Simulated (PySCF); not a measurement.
PySCF input (M06-2X/def2-TZVPD):

```python
from pyscf import gto, scf, dft

mol = gto.M(
    atom='''
    Tl    0.00000000    0.00000000    0.00000000
    ''',
    basis='def2-tzvpd',
    ecp='def2-tzvp',
    charge=-1,
    spin=2,
    symmetry='D2h',
    verbose=4,
)

mf = dft.UKS(mol, xc='m062x').density_fit(auxbasis='def2-universal-jkfit')
mf.grids.level = 4
mf.conv_tol = 1e-9
mf.max_cycle = 100
mf.max_memory = 1500
mf.kernel()
if not mf.converged:
    mf = mf.newton()
    mf.kernel(mf.make_rdm1())
mf.analyze()
```

Output:

```
PySCF version 2.14.0

[INPUT] verbose = 4
[INPUT] num. atoms = 1
[INPUT] num. electrons = 22
[INPUT] charge = -1
[INPUT] spin (= nelec alpha-beta = 2S) = 2
[INPUT] symmetry D2h subgroup None
[INPUT] Mole.unit = angstrom
[INPUT] Symbol           X                Y                Z      unit          X                Y                Z       unit  Magmom
[INPUT]  1 Tl     0.000000000000   0.000000000000   0.000000000000 AA    0.000000000000   0.000000000000   0.000000000000 Bohr   0.0

nuclear repulsion = 0
point group symmetry = SO3, use subgroup D2h
symmetry origin: [0. 0. 0.]
symmetry axis x: [1. 0. 0.]
symmetry axis y: [0. 1. 0.]
symmetry axis z: [0. 0. 1.]
num. orbitals of irrep Ag = 15
num. orbitals of irrep B1g = 4
num. orbitals of irrep B2g = 4
num. orbitals of irrep B3g = 4
num. orbitals of irrep Au = 2
num. orbitals of irrep B1u = 9
num. orbitals of irrep B2u = 9
num. orbitals of irrep B3u = 9
number of shells = 18
number of NR pGTOs = 97
number of NR cGTOs = 56
basis = def2-tzvpd
ecp = def2-tzvp

******** <class 'pyscf.df.df_jk.DFSymAdaptedUKS'> ********
method = DFSymAdaptedUKS
initial guess = minao
damping factor = 0
level_shift factor = 0
DIIS = <class 'pyscf.scf.diis.CDIIS'>
diis_start_cycle = 1
diis_space = 8
diis_damp = 0
SCF conv_tol = 1e-09
SCF conv_tol_grad = None
SCF max_cycles = 100
direct_scf = False
number electrons alpha = 12  beta = 10
XC library pyscf.dft.libxc version 7.1.2
    S. Lehtola, C. Steigemann, M. J. T. Oliveira, and M. A. L. Marques,  SoftwareX 7, 1–5 (2018)
XC functionals = m062x
    Y. Zhao and D. G. Truhlar,  Theor. Chem. Acc. 120, 215 (2008)
    Y. Zhao and D. G. Truhlar,  Theor. Chem. Acc. 120, 215 (2008)
radial grids:
    Treutler-Ahlrichs [JCP 102, 346 (1995); DOI:10.1063/1.469408] (M4) radial grids

becke partition: Becke, JCP 88, 2547 (1988); DOI:10.1063/1.454033
pruning grids: <function nwchem_prune>
grids dens level: 4
symmetrized grids: D2h
atomic radii adjust function: <function treutler_atomic_radii_adjust>
small_rho_cutoff = 0
[...]
beta  HOMO (Ag) = -0.178899101907549  LUMO (B1u) = 0.0973436424492409
  HOMO = 0.0216474486134  LUMO = 0.0973436424492  gap/eV = 2.05980
Extra cycle  E= -172.388025091244  delta_E= -1.98e-11  |g|= 1.08e-06  |ddm|= 2.33e-05
converged SCF energy = -172.388025091244  <S^2> = 2.0058093  2S+1 = 3.0038704
**** SCF Summaries ****
Total Energy =                        -172.388025091244145
Nuclear Repulsion Energy =               0.000000000000000
One-electron Energy =                 -305.871788063073495
Two-electron Energy =                  133.483762971829350
Two-electron Coulomb Energy =          148.434701714332050
DFT Exchange-Correlation Energy =      -14.950938742502704
HOMO-LUMO gap [eV] =                     2.059798350711522
Wave-function symmetry = B3g
alpha occupancy for each irrep:     Ag  B1g  B2g  B3g   Au  B1u  B2u  B3u
                                     4    1    1    1    0    2    2    1
beta  occupancy for each irrep:     Ag  B1g  B2g  B3g   Au  B1u  B2u  B3u
                                     4    1    1    1    0    1    1    1
**** MO energy ****
alpha MO #1 (Ag #1), energy= -4.98436565121276 occ= 1
alpha MO #2 (B3u #1), energy= -2.92474752988537 occ= 1
alpha MO #3 (B1u #1), energy= -2.91763047063563 occ= 1
alpha MO #4 (B2u #1), energy= -2.91763047063563 occ= 1
alpha MO #5 (Ag #2), energy= -0.51740247375078 occ= 1
alpha MO #6 (B1g #1), energy= -0.514667484118027 occ= 1
alpha MO #7 (B2g #1), energy= -0.514667484118033 occ= 1
alpha MO #8 (Ag #3), energy= -0.509803921749624 occ= 1
alpha MO #9 (B3g #1), energy= -0.509803921785088 occ= 1
alpha MO #10 (Ag #4), energy= -0.243804808874418 occ= 1
alpha MO #11 (B1u #2), energy= 0.0216474486134106 occ= 1
alpha MO #12 (B2u #2), energy= 0.0216474486134088 occ= 1
alpha MO #13 (B3u #2), energy= 0.129147908226062 occ= 0
alpha MO #14 (Ag #5), energy= 0.143474412641779 occ= 0
alpha MO #15 (Ag #6), energy= 0.19435007532242 occ= 0
alpha MO #16 (B3g #2), energy= 0.194350078925558 occ= 0
alpha MO #17 (B1g #2), energy= 0.199397570288968 occ= 0
alpha MO #18 (B2g #2), energy= 0.199397570288967 occ= 0
alpha MO #19 (Ag #7), energy= 0.199584277521801 occ= 0
alpha MO #20 (B1u #3), energy= 0.249044135584017 occ= 0
alpha MO #21 (B2u #3), energy= 0.249044135584011 occ= 0
alpha MO #22 (B3u #3), energy= 0.266180575570753 occ= 0
alpha MO #23 (Ag #8), energy= 0.423687180645754 occ= 0
alpha MO #24 (B1g #3), energy= 0.42514799474839 occ= 0
alpha MO #25 (B2g #3), energy= 0.425147994748383 occ= 0
alpha MO #26 (Ag #9), energy= 0.427235529203909 occ= 0
alpha MO #27 (B3g #3), energy= 0.427235530499619 occ= 0
alpha MO #28 (Ag #10), energy= 0.478763639979192 occ= 0
alpha MO #29 (B3u #4), energy= 0.802063433319514 occ= 0
alpha MO #30 (B1u #4), energy= 0.803825484936589 occ= 0
alpha MO #31 (B2u #4), energy= 0.803825484936562 occ= 0
alpha MO #32 (B3u #5), energy= 0.924447976206789 occ= 0
alpha MO #33 (Au #1), energy= 0.937336523803165 occ= 0
alpha MO #34 (B3u #6), energy= 0.937336523626013 occ= 0
alpha MO #35 (B1u #5), energy= 0.938068622923317 occ= 0
alpha MO #36 (B2u #5), energy= 0.938068622923322 occ= 0
alpha MO #37 (B1u #6), energy= 0.938361027008783 occ= 0
alpha MO #38 (B2u #6), energy= 0.938361027008784 occ= 0
alpha MO #39 (Ag #11), energy= 1.14788319131781 occ= 0
alpha MO #40 (Ag #12), energy= 1.15007717925681 occ= 0
alpha MO #41 (B3g #4), energy= 1.15007717981816 occ= 0
alpha MO #42 (B1g #4), energy= 1.15478289187367 occ= 0
alpha MO #43 (B2g #4), energy= 1.15478289187366 occ= 0
alpha MO #44 (B3u #7), energy= 2.35606798756664 occ= 0
alpha MO #45 (B1u #7), energy= 2.36007455139726 occ= 0
alpha MO #46 (B2u #7), energy= 2.36007455139727 occ= 0
alpha MO #47 (B3u #8), energy= 2.36675231154748 occ= 0
alpha MO #48 (Au #2), energy= 2.3667523127538 occ= 0
alpha MO #49 (B1u #8), energy= 2.38111607547788 occ= 0
alpha MO #50 (B2u #8), energy= 2.38111607547787 occ= 0
alpha MO #51 (Ag #13), energy= 2.82122778731238 occ= 0
alpha MO #52 (Ag #14), energy= 34.938179002493 occ= 0
alpha MO #53 (B3u #9), energy= 35.8898961069865 occ= 0
alpha MO #54 (B1u #9), energy= 35.8917406784617 occ= 0
alpha MO #55 (B2u #9), energy= 35.8917406784616 occ= 0
alpha MO #56 (Ag #15), energy= 129.042350509169 occ= 0
beta  MO #1 (Ag #1), energy= -4.98563050618273 occ= 1
beta  MO #2 (B3u #1), energy= -2.92697953891029 occ= 1
beta  MO #3 (B1u #1), energy= -2.91893993918589 occ= 1
beta  MO #4 (B2u #1), energy= -2.9189399391859 occ= 1
beta  MO #5 (Ag #2), energy= -0.514954112857022 occ= 1
beta  MO #6 (B1g #1), energy= -0.511567848243136 occ= 1
beta  MO #7 (B2g #1), energy= -0.511567848243142 occ= 1
beta  MO #8 (Ag #3), energy= -0.502251595755951 occ= 1
beta  MO #9 (B3g #1), energy= -0.502251595755321 occ= 1
beta  MO #10 (Ag #4), energy= -0.178899101907549 occ= 1
beta  MO #11 (B1u #2), energy= 0.0973436424492409 occ= 0
beta  MO #12 (B2u #2), energy= 0.0973436424492435 occ= 0
beta  MO #13 (B3u #2), energy= 0.0998764172482294 occ= 0
beta  MO #14 (Ag #5), energy= 0.120157349217998 occ= 0
beta  MO #15 (B3g #2), energy= 0.162004096489916 occ= 0
beta  MO #16 (Ag #6), energy= 0.162004096934573 occ= 0
beta  MO #17 (B1g #2), energy= 0.16486176455842 occ= 0
beta  MO #18 (B2g #2), energy= 0.16486176455842 occ= 0
beta  MO #19 (Ag #7), energy= 0.168305503374243 occ= 0
beta  MO #20 (B3u #3), energy= 0.243991112902997 occ= 0
beta  MO #21 (B1u #3), energy= 0.263036765133963 occ= 0
beta  MO #22 (B2u #3), energy= 0.263036765133954 occ= 0
beta  MO #23 (Ag #8), energy= 0.39346523949711 occ= 0
beta  MO #24 (B3g #3), energy= 0.394417110987988 occ= 0
beta  MO #25 (Ag #9), energy= 0.394417111628742 occ= 0
beta  MO #26 (B1g #3), energy= 0.394823393186099 occ= 0
beta  MO #27 (B2g #3), energy= 0.394823393186094 occ= 0
beta  MO #28 (Ag #10), energy= 0.461780693097091 occ= 0
beta  MO #29 (B3u #4), energy= 0.788156990314802 occ= 0
beta  MO #30 (B1u #4), energy= 0.790556962749606 occ= 0
beta  MO #31 (B2u #4), energy= 0.790556962749589 occ= 0
beta  MO #32 (B3u #5), energy= 0.946900304844187 occ= 0
beta  MO #33 (B1u #5), energy= 0.949426917085885 occ= 0
beta  MO #34 (B2u #5), energy= 0.949426917085886 occ= 0
beta  MO #35 (Au #1), energy= 0.956515853804527 occ= 0
beta  MO #36 (B3u #6), energy= 0.956515853805747 occ= 0
beta  MO #37 (B1u #6), energy= 0.968788040876555 occ= 0
beta  MO #38 (B2u #6), energy= 0.968788040876559 occ= 0
beta  MO #39 (Ag #11), energy= 1.13556943648197 occ= 0
beta  MO #40 (B3g #4), energy= 1.13556943637955 occ= 0
beta  MO #41 (B1g #4), energy= 1.13583424960479 occ= 0
beta  MO #42 (B2g #4), energy= 1.13583424960478 occ= 0
beta  MO #43 (Ag #12), energy= 1.14045477141137 occ= 0
beta  MO #44 (B3u #7), energy= 2.3485776390921 occ= 0
beta  MO #45 (B1u #7), energy= 2.35009520069246 occ= 0
beta  MO #46 (B2u #7), energy= 2.35009520069247 occ= 0
[...]
```
